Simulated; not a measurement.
With DFT-r²SCAN with PAW potentials, Zn in the hcp (Mg type) structure (P6_3/mmc) relaxes to a = 2.596 Å, c = 4.980 Å.

Electronic character: metallic (no gap).

Measured, for comparison: V (Å³/atom) 14.86 [static lattice; 0 K; as given in K. Lejaeghere, V. Van Speybroeck, G. Van Oost et al., Critical reviews in solid state and materials sciences (2013), arXiv:1204.2733] against 14.53. The calculation is for a static lattice.

Symmetry was held in the r²SCAN relaxation. Axis ratios of metals converge slowly with the k-mesh, so a and c are less sure than the volume.

Potentials: the later of the program's two PAW sets.
